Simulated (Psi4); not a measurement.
**BHLYP/6-311+G(d,p) run of CHCl3 (chloroform)**

What is the vertical singlet–triplet gap of CHCl3 (chloroform) at BHLYP/6-311+G**? 

Program for the calculation: Psi4 1.11.

1 further run of the same task is left out (set aside as unsound or not needed).

**The experiment to reproduce.**

NIST CCCBDB quotes, for the gas: dipole moment 1.01 D.

How close the calculation comes is told below.

## 1. The system as given

The species is CHCl3 (5 atoms), meant as a singlet with charge 0. As SMILES, `ClC(Cl)Cl`. Geometry: relaxed at PBE0-D4/def2-TZVP.

Bond lengths: Cl1–C2 1.759 Å, C2–Cl3 1.759 Å, C2–Cl4 1.759 Å, C2–H5 1.085 Å. Angles: Cl1–C2–Cl3 111.2°, Cl1–C2–Cl4 111.2°, Cl3–C2–Cl4 111.1°, Cl1–C2–H5 107.7°, Cl3–C2–H5 107.7°, Cl4–C2–H5 107.7°.

## 2. Energy and gradient at BHLYP/6-311+G(d,p)

chcl3.py

```python
import psi4

psi4.set_memory(2200000000)
psi4.set_num_threads(1)
psi4.core.set_output_file('run.log', False)

molecule = psi4.geometry("""
Cl
C 1 1.759017
Cl 2 1.759099 1 111.15337
Cl 2 1.759093 1 111.15318 3 124.3709
H 2 1.084562 1 107.73859 4 117.81473
units angstrom
symmetry c1
""")

psi4.set_options({
    'basis': '6-311+G**',
    'puream': True,
    'e_convergence': 1e-09,
    'd_convergence': 1e-08,
    'scf_type': 'pk',
    'dft_radial_points': 99,
    'dft_spherical_points': 590,
})

e_tot, wfn = psi4.gradient('BHHLYP', return_wfn=True)
psi4.oeprop(wfn, 'QUADRUPOLE', 'MULLIKEN_CHARGES', 'LOWDIN_CHARGES', title='BHHLYP')
print('gradient / Eh bohr^-1')
print(e_tot.np.round(6))
print(f'energy = {wfn.energy():.10f} Eh')
```

Run with:

```sh
python chcl3.py
```

run.log:

```text
[...]
  Running in c1 symmetry.
[...]
  Nuclear repulsion =  264.654438416684343
[...]
  Multiplicity = 1
[...]
  Nalpha       = 29
  Nbeta        = 29
[...]
    Number of basis functions: 118
[...]
   @RKS iter   1: -1419.27860208912739    3.20088e-02   2.31859e-03 DIIS/ADIIS
[...]
   @RKS iter  10: -1419.30504725350806   -4.09273e-12   2.37678e-09 DIIS
[...]
    Orbital Energies [Eh]
    ---------------------
    Doubly Occupied:
       1A   -102.841638     2A   -102.841625     3A   -102.841625
       4A    -10.779976     5A     -9.918348     6A     -9.918338
       7A     -9.918314     8A     -7.571696     9A     -7.571683
      10A     -7.571681    11A     -7.563569    12A     -7.563555
      13A     -7.563555    14A     -7.563505    15A     -7.563492
      16A     -7.563491    17A     -1.081439    18A     -0.964418
      19A     -0.964401    20A     -0.752885    21A     -0.594748
      22A     -0.552312    23A     -0.552304    24A     -0.426937
      25A     -0.426934    26A     -0.396282    27A     -0.396275
      28A     -0.392404    29A     -0.377207
[...]
  @RKS Final Energy: -1419.30504725350806
   => Energetics <=
    Nuclear Repulsion Energy =            264.6544384166843429
    One-Electron Energy =               -2484.6698614047650153
    Two-Electron Energy =                 847.1514198254268422
    DFT Exchange-Correlation Energy =     -46.4410440908540281
    Empirical Dispersion Energy =           0.0000000000000000
    VV10 Nonlocal Energy =                  0.0000000000000000
    Total Energy =                      -1419.3050472535082918
[...]
  -Total Gradient:
     Atom            X                  Y                   Z
    ------   -----------------  -----------------  -----------------
       1        0.000622042678    -0.000327028237     0.004100486806
       2        0.007367757646    -0.003884021227    -0.002698385133
       3        0.000620551069     0.003689212909    -0.001773378691
       4       -0.002695967265    -0.002595923667    -0.001775055040
       5       -0.005915422985     0.003120555619     0.002148488005
[...]
 Multipole Moments:
 ------------------------------------------------------------------------------------
     Multipole            Electronic (a.u.)      Nuclear  (a.u.)        Total (a.u.)
 ------------------------------------------------------------------------------------
 L = 1.  Multiply by 2.5417464519 to convert [e a0] to [Debye]
 Dipole X            :          0.9748526           -1.3838614           -0.4090088
 Dipole Y            :         -0.5142877            0.7300744            0.2157866
 Dipole Z            :         -0.3526594            0.5003798            0.1477204
 Magnitude           :                                                    0.4854620
 L = 2.  Multiply by 1.3450342976 to convert [e a0^2] to [Debye ang]
 Quadrupole XX       :       -116.3124383           84.2422116          -32.0702268
 Quadrupole XY       :        -91.1122359           90.4213017           -0.6909342
[...]
  Mulliken Charges: (a.u.)
   Center  Symbol    Alpha    Beta     Spin     Total
       1    CL     8.40960  8.40960  0.00000  0.18080
       2     C     3.42376  3.42376  0.00000 -0.84752
       3    CL     8.40963  8.40963  0.00000  0.18073
       4    CL     8.40963  8.40963  0.00000  0.18074
       5     H     0.34737  0.34737  0.00000  0.30525
   Total alpha = 29.00000, Total beta = 29.00000, Total charge =  0.00000
  Lowdin Charges: (a.u.)
   Center  Symbol    Alpha    Beta     Spin     Total
       1    CL     8.41960  8.41960  0.00000  0.16079
[...]
```

The script printed:

```text
gradient / Eh bohr^-1
[[ 0.000622 -0.000327  0.0041  ]
 [ 0.007368 -0.003884 -0.002698]
 [ 0.000621  0.003689 -0.001773]
 [-0.002696 -0.002596 -0.001775]
 [-0.005915  0.003121  0.002148]]
energy = -1419.3050472535 Eh
```

It took 32 s on 1 thread of Intel Xeon Platinum 8259CL at 2.50GHz (Skylake/Cascade Lake), shared host; peak memory 0.67 GiB.

## 3. The triplet at the same level

chcl3.xyz

```xyz
5
CHCl3
Cl    -0.671480     0.393200     1.545220
C      0.050100     0.086910    -0.029470
Cl     1.233860    -1.211460     0.056410
Cl    -1.182490    -0.256800    -1.236530
H      0.570000     0.988150    -0.335650
```

run.py

```python
import numpy as np
from ase.calculators.psi4 import Psi4
from ase.io import read

mol = read('chcl3.xyz')
calc = Psi4(atoms=mol, method='bhhlyp', basis='6-311+G**', memory='2200MB', num_threads=1, charge=0, multiplicity=3, label='psi4-calc', reference='uks')
calc.psi4.set_options({'puream': True, 'e_convergence': 1e-09, 'd_convergence': 1e-08, 'scf_type': 'pk', 'dft_radial_points': 99, 'dft_spherical_points': 590, 'maxiter': 100})
mol.calc = calc

forces = mol.get_forces()
print(f'energy: {mol.get_potential_energy():.6f} eV')
print('forces / eV A^-1')
print(np.round(forces, 5))
```

Run with:

```sh
python run.py
```

psi4-calc.dat:

```text
[...]
  Running in c1 symmetry.
[...]
  Nuclear repulsion =  264.654464523761646
[...]
  Multiplicity = 3
[...]
  Nalpha       = 30
  Nbeta        = 28
[...]
    Number of basis functions: 118
[...]
   @UKS iter   1: -1419.02139817662760    2.89213e-01   2.61259e-03 ADIIS/DIIS
[...]
   @UKS iter  17: -1419.06237067214784   -5.68434e-12   7.14451e-09 DIIS
[...]
   @S^2 Observed:                2.012684685E+00
[...]
    Orbital Energies [Eh]
    ---------------------
    Alpha Occupied:
       1A   -102.867573     2A   -102.867484     3A   -102.867477
       4A    -10.724782     5A     -9.942176     6A     -9.942092
       7A     -9.942077     8A     -7.595331     9A     -7.595233
      10A     -7.595226    11A     -7.593571    12A     -7.593488
      13A     -7.593482    14A     -7.585519    15A     -7.585436
      16A     -7.585430    17A     -1.097851    18A     -0.990890
      19A     -0.990826    20A     -0.770808    21A     -0.605700
      22A     -0.568066    23A     -0.568052    24A     -0.459752
      25A     -0.459725    26A     -0.420265    27A     -0.419204
      28A     -0.419159    29A     -0.407315    30A     -0.142976
    Alpha Virtual:
[...]
  @UKS Final Energy: -1419.06237067214784
   => Energetics <=
    Nuclear Repulsion Energy =            264.6544645237616464
    One-Electron Energy =               -2483.7707270697746935
    Two-Electron Energy =                 846.4845398436472124
    DFT Exchange-Correlation Energy =     -46.4306479697822567
    Empirical Dispersion Energy =           0.0000000000000000
    VV10 Nonlocal Energy =                  0.0000000000000000
    Total Energy =                      -1419.0623706721478356
[...]
 Multipole Moments:
 ------------------------------------------------------------------------------------
     Multipole            Electronic (a.u.)      Nuclear  (a.u.)        Total (a.u.)
 ------------------------------------------------------------------------------------
 L = 1.  Multiply by 2.5417464519 to convert [e a0] to [Debye]
 Dipole X            :         -0.5769399            0.7874166            0.2104767
 Dipole Y            :         -0.9996102            1.3650882            0.3654780
 Dipole Z            :          0.3400615           -0.4636501           -0.1235887
 Magnitude           :                                                    0.4394869
[...]
  -Total Gradient:
     Atom            X                  Y                   Z
    ------   -----------------  -----------------  -----------------
       1        0.025416068945    -0.015632375988    -0.059039947186
       2       -0.023031480323    -0.039795681183     0.013642979456
       3       -0.047550711245     0.045794237638    -0.001977992885
       4        0.044939689638     0.009254511718     0.047513780534
       5        0.000225471950     0.000380896651    -0.000139359613
[...]
```

Standard output:

```text
energy: -38614.653961 eV
forces / eV A^-1
[[-1.30695  0.80385  3.03596]
 [ 1.18433  2.04638 -0.70155]
 [ 2.44516 -2.35483  0.10171]
 [-2.31089 -0.47589 -2.44326]
 [-0.01159 -0.01959  0.00717]]
```

Wall time 54 s (1 thread of Intel Xeon Platinum 8259CL at 2.50GHz (Skylake/Cascade Lake), shared host); peak memory 0.69 GiB.

## 4. What came out

Level: BHLYP/6-311+G**.

```
                                        quantity           value
                           singlet: total energy  -1419.30505 Eh
                          singlet: dipole moment          1.23 D
                            singlet: HOMO energy       -10.26 eV
                            singlet: LUMO energy         0.03 eV
                          singlet: HOMO–LUMO gap        10.29 eV
               singlet: largest force on an atom      0.450 eV/Å
                           triplet: total energy  -1419.06237 Eh
                          triplet: dipole moment          1.12 D
     triplet: HOMO energy (highest over α and β)        -3.89 eV
                                   triplet: ⟨S²⟩           2.013
               triplet: largest force on an atom      3.402 eV/Å
vertical energy of the triplet above the singlet        6.604 eV
```

In words: At this shape the triplet lies 6.60 eV (152 kcal/mol) above the singlet. The largest force (singlet) is 0.45 eV/Å: the shape isn't a stationary point for this species at this level. Mulliken charges (singlet) run from -0.85 on C2 to +0.31 on H5; in a basis this large or diffuse they mean little. At BHLYP/6-311+G**: The measured dipole moment is 1.01 D (NIST CCCBDB); the computed value is 0.22 D (22 %) too high.
